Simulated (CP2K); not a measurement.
**HF/3-21G run of C2H2F2 (vinylidene fluoride)**

What is the vertical ionisation energy of C2H2F2 (vinylidene fluoride) at HF/3-21G? 

Program for the calculation: CP2K 2026.2.

**Measured values to compare with.**

From NIST CCCBDB, for the gas: dipole moment 1.38 D.

The results are compared with them further down.

## Step 1: The structure to begin with

C2H2F2: 6 atoms, total charge 0, spin state singlet. SMILES: `C=C(F)F`. The coordinates come from a PBE0-D4/def2-TZVP relaxation.

Bond lengths: C1–C2 1.315 Å, C2–F3 1.313 Å, C2–F4 1.313 Å, C1–H5 1.079 Å, C1–H6 1.079 Å. Angles: C1–C2–F3 125.2°, C1–C2–F4 125.2°, F3–C2–F4 109.6°, C2–C1–H5 119.7°, C2–C1–H6 119.7°, H5–C1–H6 120.6°.

## Step 2: The energy at HF/3-21G

mol.inp reads:

```
&FORCE_EVAL
    METHOD QS
    &DFT
        BASIS_SET_FILE_NAME ./3_21g.basis
        POTENTIAL_FILE_NAME POTENTIAL
        &QS
            METHOD GAPW
            EPS_DEFAULT 1.0E-10
        &END QS
        &MGRID
            CUTOFF 280
            REL_CUTOFF 50
            NGRIDS 4
        &END MGRID
        &POISSON
            PERIODIC NONE
            POISSON_SOLVER MULTIPOLE
        &END POISSON
        &SCF
            SCF_GUESS ATOMIC
            EPS_SCF 1.0E-06
            MAX_SCF 30
            &OT
                MINIMIZER DIIS
                PRECONDITIONER FULL_ALL
            &END OT
            &OUTER_SCF
                EPS_SCF 1.0E-06
                MAX_SCF 5
            &END OUTER_SCF
        &END SCF
        &XC
            &XC_FUNCTIONAL NONE
            &END XC_FUNCTIONAL
            &HF
                FRACTION 1
                &SCREENING
                    EPS_SCHWARZ 1.0E-10
                &END SCREENING
                &MEMORY
                    MAX_MEMORY 1050
                &END MEMORY
            &END HF
        &END XC
        &PRINT
            &MOMENTS
                PERIODIC F
                REFERENCE COM
                MAX_MOMENT 1
            &END MOMENTS
            &MO_CUBES
                NLUMO 3
                NHOMO -1
                WRITE_CUBE F
            &END MO_CUBES
            &LOWDIN ON
            &END LOWDIN
            &HIRSHFELD OFF
            &END HIRSHFELD
        &END PRINT
    &END DFT
    &SUBSYS
        &CELL
            ABC 8.7 9.7 10.1
            PERIODIC NONE
        &END CELL
        &COORD
            UNIT bohr
            C     -0.2190193     0.8900610    -1.0287669
            C      0.1984212    -0.7456859     0.7938739
            F     -0.8596364    -0.6871044     3.0379237
            F      1.7370363    -2.6873795     0.6481761
            H      0.7449300     0.6814352    -2.8126684
            H     -1.5223634     2.4279201    -0.7260328
        &END COORD
        &TOPOLOGY
            &CENTER_COORDINATES
            &END CENTER_COORDINATES
        &END TOPOLOGY
        &KIND C
            BASIS_SET 3-21G
            POTENTIAL ALL
            LEBEDEV_GRID 194
            RADIAL_GRID 100
        &END KIND
        &KIND F
            BASIS_SET 3-21G
            POTENTIAL ALL
            LEBEDEV_GRID 194
            RADIAL_GRID 100
        &END KIND
        &KIND H
            BASIS_SET 3-21G
            POTENTIAL ALL
            LEBEDEV_GRID 194
            RADIAL_GRID 100
        &END KIND
    &END SUBSYS
&END FORCE_EVAL
&GLOBAL
    PROJECT_NAME mol
    RUN_TYPE ENERGY
    PRINT_LEVEL MEDIUM
&END GLOBAL
```

The run is started by

```bash
$ OMP_NUM_THREADS=1 cp2k.psmp mol.inp > mol.out
```

What it wrote:

```text
CP2K| version string:                                       CP2K version 2026.2
[...]
 GLOBAL| Method name                                                        CP2K
[...]
 GLOBAL| Run type                                                         ENERGY
[...]
 DFT| Spin restricted Kohn-Sham (RKS) calculation                            RKS
 DFT| Multiplicity                                                             1
[...]
 DFT| Charge                                                                   0
[...]
 QS| Method:                                                                GAPW
[...]
 QS| Density cutoff [a.u.]:                                                140.0
[...]
 QS| Relative density cutoff [a.u.]:                                        25.0
[...]
                             - Atoms:                                          6
[...]
                             - Spherical basis functions:                     40
[...]
 Number of electrons:                                                         32
[...]
     1 OT DIIS     0.15E+00    0.5     0.43004063      -260.6388454993 -2.61E+02
[...]
     5 OT DIIS     0.15E+00    0.2     0.00000082      -274.2475587008 -4.02E-09
  *** SCF run converged in     5 steps ***
[...]
  Overlap energy of the core charge distribution:               0.00000931009205
  Self energy of the core charge distribution:               -270.17322052543756
  Core Hamiltonian energy:                                    -22.00628791452960
  Hartree energy:                                              72.37398908307621
  Exchange-correlation energy:                                  0.00000000000000
  Hartree-Fock Exchange energy:                               -31.13915639741513
[...]
                     Mulliken Population Analysis
 #  Atom  Element  Kind  Atomic population                           Net charge
       1     C        1          6.560436                             -0.560436
       2     C        1          5.187639                              0.812361
       3     F        2          9.384594                             -0.384594
       4     F        2          9.384452                             -0.384452
       5     H        3          0.741475                              0.258525
       6     H        3          0.741404                              0.258596
 # Total charge                             32.000000                 -0.000000
[...]
  Dipole moment [Debye]
    X= -0.2764182E+00 Y=  0.1081919E+01 Z= -0.1206319E+01  Total=      1.6438256
[...]
 HOMO - LUMO gap [eV] :   15.750665
 ENERGY| Total FORCE_EVAL ( QS ) energy [hartree]           -274.247558700836294
[...]
```

It took 9 s on 1 thread of Arm Neoverse V1, shared host; peak memory 0.47 GiB.

## Step 3: The doublet cation

mol.inp reads:

```
&FORCE_EVAL
  METHOD Quickstep
  &DFT
    BASIS_SET_FILE_NAME ./3_21g.basis
    POTENTIAL_FILE_NAME POTENTIAL
    CHARGE 1
    MULTIPLICITY 2
    UKS T
    &QS
      METHOD GAPW
      EPS_DEFAULT 1.0E-10
    &END QS
    &MGRID
      CUTOFF 280
      REL_CUTOFF 50
      NGRIDS 4
    &END MGRID
    &POISSON
      PERIODIC NONE
      POISSON_SOLVER MULTIPOLE
    &END POISSON
    &SCF
      SCF_GUESS ATOMIC
      EPS_SCF 1.0E-06
      MAX_SCF 50
      &OT
        MINIMIZER DIIS
        PRECONDITIONER FULL_ALL
      &END OT
      &OUTER_SCF
        EPS_SCF 1.0E-06
        MAX_SCF 10
      &END OUTER_SCF
    &END SCF
    &XC
      &XC_FUNCTIONAL NONE
      &END XC_FUNCTIONAL
      &HF
        FRACTION 1
        &SCREENING
          EPS_SCHWARZ 1.0E-10
        &END SCREENING
        &MEMORY
          MAX_MEMORY 1050
        &END MEMORY
      &END HF
    &END XC
    &PRINT
      &MOMENTS
        PERIODIC F
        REFERENCE COM
        MAX_MOMENT 1
      &END MOMENTS
      &MO_CUBES
        NLUMO 3
        NHOMO -1
        WRITE_CUBE F
      &END MO_CUBES
      &LOWDIN ON
      &END LOWDIN
      &HIRSHFELD OFF
      &END HIRSHFELD
    &END PRINT
  &END DFT
  &SUBSYS
    &CELL
      ABC 8.7 9.7 10.1
      PERIODIC NONE
    &END CELL
    &COORD
      C      4.177300     5.389650     4.446000
      C      4.398200     4.524050     5.410500
      F      3.838300     4.555050     6.598000
      F      5.212400     3.496550     5.333400
      H      4.687400     5.279250     3.502000
      H      3.487600     6.203450     4.606200
    &END COORD
    &KIND C
      BASIS_SET 3-21G
      POTENTIAL ALL
      LEBEDEV_GRID 194
      RADIAL_GRID 100
    &END KIND
    &KIND F
      BASIS_SET 3-21G
      POTENTIAL ALL
      LEBEDEV_GRID 194
      RADIAL_GRID 100
    &END KIND
    &KIND H
      BASIS_SET 3-21G
      POTENTIAL ALL
      LEBEDEV_GRID 194
      RADIAL_GRID 100
    &END KIND
  &END SUBSYS
&END FORCE_EVAL

&GLOBAL
  PROJECT_NAME mol
  RUN_TYPE ENERGY
  PRINT_LEVEL MEDIUM
&END GLOBAL
```

The run is started by

```bash
$ OMP_NUM_THREADS=1 cp2k.psmp mol.inp > mol.out
```

What it wrote:

```text
CP2K| version string:                                       CP2K version 2026.2
[...]
 GLOBAL| Method name                                                        CP2K
[...]
 GLOBAL| Run type                                                         ENERGY
[...]
 DFT| Spin unrestricted (spin-polarized) Kohn-Sham calculation               UKS
 DFT| Multiplicity                                                             2
[...]
 DFT| Charge                                                                   1
[...]
 QS| Method:                                                                GAPW
[...]
 QS| Density cutoff [a.u.]:                                                140.0
[...]
 QS| Relative density cutoff [a.u.]:                                        25.0
[...]
                             - Atoms:                                          6
[...]
                             - Spherical basis functions:                     40
[...]
 Number of electrons:                                                         16
[...]
     1 OT DIIS     0.15E+00    0.5     0.26940352      -256.2361746394 -2.56E+02
[...]
    14 OT DIIS     0.15E+00    0.3     0.00000065      -273.8909378469 -8.19E-10
  *** SCF run converged in    14 steps ***
[...]
  Overlap energy of the core charge distribution:               0.00000931008690
  Self energy of the core charge distribution:               -270.17322052543756
  Core Hamiltonian energy:                                    -22.65424302597528
  Hartree energy:                                              73.03494283908852
  Exchange-correlation energy:                                  0.00000000000000
  Hartree-Fock Exchange energy:                               -30.75977909015097
[...]
                     Mulliken Population Analysis
 #  Atom  Element  Kind  Atomic population (alpha,beta) Net charge  Spin moment
       1     C        1         3.576586     2.769734    -0.346320     0.806852
       2     C        1         2.596447     2.378529     1.025024     0.217918
       3     F        2         4.652392     4.602198    -0.254590     0.050194
       4     F        2         4.652317     4.602099    -0.254416     0.050218
       5     H        3         0.261173     0.323768     0.415059    -0.062595
       6     H        3         0.261085     0.323672     0.415243    -0.062587
 # Total charge and spin       16.000000    15.000000     1.000000     1.000000
[...]
  Dipole moment [Debye]
    X= -0.8971781E+00 Y=  0.3514593E+01 Z= -0.3917087E+01  Total=      5.3386199
[...]
 HOMO - LUMO gap [eV] :   15.878155
 ENERGY| Total FORCE_EVAL ( QS ) energy [hartree]           -273.890937846861050
[...]
```

Run time: 23 s. Hardware: 1 thread of Arm Neoverse V1, shared host; peak memory 0.49 GiB.

## Step 4: Summary of results

Level: HF/3-21G.

```
                                          quantity          value
                      singlet C2H2F2: total energy  -274.24756 Eh
                     singlet C2H2F2: dipole moment         1.64 D
                       singlet C2H2F2: HOMO energy      -10.68 eV
                       singlet C2H2F2: LUMO energy        5.07 eV
                     singlet C2H2F2: HOMO–LUMO gap       15.75 eV
                      doublet cation: total energy  -273.89094 Eh
doublet cation: HOMO energy (highest over α and β)      -20.83 eV
 doublet cation: LUMO energy (lowest over α and β)       -8.80 eV
                              doublet cation: ⟨S²⟩          0.755
vertical ionisation energy (to the doublet cation)       9.704 eV
```

In words: Removing an electron at fixed nuclei costs 9.70 eV (936 kJ/mol). The negative HOMO energy of the first species, 10.68 eV, lies 0.98 eV above that difference. At HF/3-21G: Experiment gives 1.38 D for the dipole moment (NIST CCCBDB), so the computed value is 0.26 D (19 %) too high.
